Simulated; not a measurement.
# SiH₂Cl₂: geometry at several levels

Aim: geometry at several levels, for SiH₂Cl₂, with the cost of each level.

Computed with an electronic-structure code (the levels named in each step, unless a step's input says otherwise).

**The experiment to reproduce.**

NIST CCCBDB Release 22 (SRD 101), experimental dipoles reports, for the gas of Cl2H2Si: dipole moment 1.13 D.

The runs below are set against these values where they give the same quantity.

## 1. The structure to begin with

Bond lengths: Cl1–Si2 2.009 Å, Si2–Cl3 2.009 Å, Si2–H4 1.455 Å, Si2–H5 1.455 Å. Angles: Cl1–Si2–Cl3 109.6°, Cl1–Si2–H4 108.7°, Cl1–Si2–H5 108.7°, Cl3–Si2–H4 108.7°, Cl3–Si2–H5 108.7°, H4–Si2–H5 112.5°.

Coordinates:

```xyz
5

Cl   -1.6340    0.3967   -0.0115
Si   -0.0173   -0.7958    0.0367
Cl    1.6497    0.3249   -0.0218
H    -0.0298   -1.5476    1.2821
H    -0.0399   -1.6589   -1.1342
```

## 2. A rough first relaxation, PBE-D4/def2-SVP

This run stands in another session on the same molecule. It ended at:

```xyz
5

Cl   -1.6892    0.4233   -0.0125
Si   -0.0173   -0.7967    0.0368
Cl    1.7060    0.3490   -0.0231
H    -0.0303   -1.5710    1.3164
H    -0.0405   -1.6853   -1.1661
```

## 3. Relaxation, r2SCAN-D4/def2-TZVPP

Contents of input.yaml:

```yaml
crystal:
  periodic: [false, false, false]
  atoms:
    - { symbol: Cl, position_ang: [-1.68924069, 0.42330246, -0.01251192] }
    - { symbol: Si, position_ang: [-0.01732345, -0.7966732, 0.03675894] }
    - { symbol: Cl, position_ang: [1.70602554, 0.34899598, -0.02312871] }
    - { symbol: H, position_ang: [-0.03026835, -1.57098454, 1.3163627] }
    - { symbol: H, position_ang: [-0.04053305, -1.6853107, -1.16611101] }
basis:
  gaussian: { orbitals: def2-TZVPP }
hamiltonian:
  xc: r2scan
  dispersion: d4
relax:
  f_tol: 0.002
  max_steps: 150
```

Started as:

```console
$ dft run input.yaml --threads 4 --pin off --max-ram 10240MiB --backend cpu --events-out ev --progress --plain --runs-dir out
```

What it wrote, shortened:

```text
Warning: RAYON_NUM_THREADS=4 ignored (pool sized by the plan → 4); use --threads N
[...]
Functional definition: r2SCAN
[...]
994 factors; their error is unknown
[...]
mean field -32956.86032042 eV, -1211.1422778130 hartree, gradient 3.6e-5 eV, S^2 0.000000; 0 other end points of the search recorded, 0 dependent functions left out
[...]
reference -32956.86032989 eV, -1211.1422781612 hartree; 25, 25 occupied and 129, 129 virtual orbitals, 994 factors
relax step   1: F+E_penalty+E_count = -32956.88671653 eV  Δ(F+E_penalty+E_count) = +0.000e0 eV  max|allowed force component| = 4.368e-1 eV/Å  Δτ_max = 0.0000 Å  (28 SCF iters, accepted)
[...]
relax step   4: F+E_penalty+E_count = -32956.91004509 eV  Δ(F+E_penalty+E_count) = -7.508e-5 eV  max|allowed force component| = 3.998e-3 eV/Å  Δτ_max = 0.0028 Å  (33 SCF iters, accepted)
[...]
relax step   5: F+E_penalty+E_count = -32956.91004540 eV  Δ(F+E_penalty+E_count) = -3.060e-7 eV  max|allowed force component| = 3.753e-4 eV/Å  Δτ_max = 0.0001 Å  (21 SCF iters, accepted)
994 factors; their error is unknown
mean field -32956.88362345 eV, -1211.1431341837 hartree, gradient 1.9e-5 eV, S^2 0.000000; 1 other end points of the search recorded, 0 dependent functions left out
[...]
reference -32956.88363286 eV, -1211.1431345296 hartree; 25, 25 occupied and 129, 129 virtual orbitals, 994 factors
Total energy: -32956.91005481 eV, -1211.1441055182 hartree
Atom 0 at    -1.667750     0.407501    -0.011873 Å, force    -0.000070     0.000020    -0.000001 eV/Å
Atom 1 at    -0.017304    -0.795776     0.036718 Å, force    -0.000008    -0.000375     0.000017 eV/Å
Atom 2 at     1.683868     0.334150    -0.022353 Å, force     0.000071     0.000017    -0.000001 eV/Å
Atom 3 at    -0.030015    -1.556889     1.298756 Å, force     0.000003     0.000162    -0.000151 eV/Å
Atom 4 at    -0.040140    -1.669657    -1.149877 Å, force     0.000004     0.000176     0.000135 eV/Å
Dipole moment:    -0.005031    -0.231399     0.010678 e Å
```

Wall time 9.5 s (4 threads of Intel Xeon at 2.70GHz, shared host); peak memory 0.23 GiB.

Step by step:

```
step  E - E(step 1) (eV)  largest force component (eV/Å)
   1              0.0000                          0.4368
   2             -0.0225                          0.0933
   3             -0.0233                          0.0309
   4             -0.0233                          0.0040
   5             -0.0233                          0.0004
```

Step 1 is the start.

Before: Bond lengths: Cl1–Si2 2.070 Å, Si2–Cl3 2.070 Å, Si2–H4 1.496 Å, Si2–H5 1.496 Å. Angles: Cl1–Si2–Cl3 110.2°, Cl1–Si2–H4 108.6°, Cl1–Si2–H5 108.6°, Cl3–Si2–H4 108.6°, Cl3–Si2–H5 108.6°, H4–Si2–H5 112.4°.

After: Bond lengths: Cl1–Si2 2.043 Å, Si2–Cl3 2.043 Å, Si2–H4 1.474 Å, Si2–H5 1.474 Å. Angles: Cl1–Si2–Cl3 110.3°, Cl1–Si2–H4 108.5°, Cl1–Si2–H5 108.5°, Cl3–Si2–H4 108.5°, Cl3–Si2–H5 108.5°, H4–Si2–H5 112.5°.

## 4. Relaxation, B3LYP-D4/def2-TZVPP

input.yaml, as its differences from that of step 3:

```diff
@@ -11,3 +11,3 @@
 hamiltonian:
-  xc: r2scan
+  xc: { name: B3LYP }
   dispersion: d4
```

Started as:

```console
$ dft run input.yaml --threads 4 --pin off --max-ram 10240MiB --backend cpu --events-out ev --progress --plain --runs-dir out
```

What it wrote, shortened:

```text
Warning: RAYON_NUM_THREADS=4 ignored (pool sized by the plan → 4); use --threads N
[...]
Functional definition: B3LYP
[...]
1035 factors; their error is unknown
[...]
mean field -32960.62455553 eV, -1211.2806109020 hartree, gradient 1.8e-5 eV, S^2 0.000000; 0 other end points of the search recorded, 0 dependent functions left out
[...]
reference -32960.62480541 eV, -1211.2806200850 hartree; 25, 25 occupied and 129, 129 virtual orbitals, 1035 factors
relax step   1: F+E_penalty+E_count = -32960.82505931 eV  Δ(F+E_penalty+E_count) = +0.000e0 eV  max|allowed force component| = 3.842e-1 eV/Å  Δτ_max = 0.0000 Å  (26 SCF iters, accepted)
[...]
relax step   4: F+E_penalty+E_count = -32960.84318030 eV  Δ(F+E_penalty+E_count) = +3.564e-4 eV  max|allowed force component| = 1.425e-1 eV/Å  Δτ_max = 0.0080 Å  (29 SCF iters, rejected (line search))
[...]
relax step   5: F+E_penalty+E_count = -32960.84360765 eV  Δ(F+E_penalty+E_count) = -7.099e-5 eV  max|allowed force component| = 4.355e-4 eV/Å  Δτ_max = 0.0024 Å  (30 SCF iters, accepted)
1035 factors; their error is unknown
[...]
mean field -32960.64214703 eV, -1211.2812573776 hartree, gradient 1.3e-5 eV, S^2 0.000000; 1 other end points of the search recorded, 0 dependent functions left out
[...]
reference -32960.64239582 eV, -1211.2812665204 hartree; 25, 25 occupied and 129, 129 virtual orbitals, 1035 factors
Total energy: -32960.84385644 eV, -1211.2886700616 hartree
Atom 0 at    -1.674635     0.409748    -0.011948 Å, force     0.000079     0.000039    -0.000002 eV/Å
Atom 1 at    -0.017399    -0.800170     0.036920 Å, force     0.000009     0.000435    -0.000020 eV/Å
Atom 2 at     1.690844     0.336093    -0.022472 Å, force    -0.000077     0.000043    -0.000002 eV/Å
Atom 3 at    -0.030021    -1.556875     1.296839 Å, force    -0.000005    -0.000255     0.000082 eV/Å
Atom 4 at    -0.040130    -1.669466    -1.147969 Å, force    -0.000006    -0.000262    -0.000058 eV/Å
Dipole moment:    -0.005455    -0.250900     0.011577 e Å
```

Wall time 11 s (4 threads of Intel Xeon at 2.70GHz, shared host); peak memory 0.35 GiB.

Relaxation path:

```csv
step,energy from step 1 (eV),largest force component (eV/Å)
1,0.0000,0.3842
2,-0.0176,0.1092
3,-0.0185,0.0237
4,-0.0181,0.1425
5,-0.0185,0.0004
```

Step 1 is the start. Step 4 was tried and not accepted.

Before: Bond lengths: Cl1–Si2 2.070 Å, Si2–Cl3 2.070 Å, Si2–H4 1.496 Å, Si2–H5 1.496 Å. Angles: Cl1–Si2–Cl3 110.2°, Cl1–Si2–H4 108.6°, Cl1–Si2–H5 108.6°, Cl3–Si2–H4 108.6°, Cl3–Si2–H5 108.6°, H4–Si2–H5 112.4°.

After: Bond lengths: Cl1–Si2 2.052 Å, Si2–Cl3 2.052 Å, Si2–H4 1.470 Å, Si2–H5 1.470 Å. Angles: Cl1–Si2–Cl3 110.2°, Cl1–Si2–H4 108.5°, Cl1–Si2–H5 108.5°, Cl3–Si2–H4 108.5°, Cl3–Si2–H5 108.5°, H4–Si2–H5 112.7°.

## 5. The levels compared

| level | Cl1–Si2 (Å) | Si2–Cl3 (Å) | rotational constants (MHz) | dipole (D) | CPU time |
| --- | --- | --- | --- | --- | --- |
| r2SCAN-D4/def2-TZVPP | 2.0431 | 2.0431 | 14160, 2532.8, 2205.3 | 1.11 | 32 s |
| B3LYP-D4/def2-TZVPP | 2.0525 | 2.0525 | 14044, 2512.4, 2186.8 | 1.21 | 37 s |

Constants are for the commonest isotopes at the equilibrium geometry; times are CPU times of the relaxations.

## 6. What came out

| quantity | value |
| --- | --- |
| Cl1–Si2 at B3LYP-D4/def2-TZVPP | 2.052 Å |
| Si2–Cl3 at B3LYP-D4/def2-TZVPP | 2.052 Å |

The Cl–Si distance spreads over 0.009 Å, from r2SCAN-D4/def2-TZVPP (shortest) to B3LYP-D4/def2-TZVPP. Measured dipole moment of Cl2H2Si: 1.13 D (NIST CCCBDB Release 22 (SRD 101), experimental dipoles). This calculation gives 1.21 D (+6.8 %). That is B3LYP-D4/def2-TZVPP.
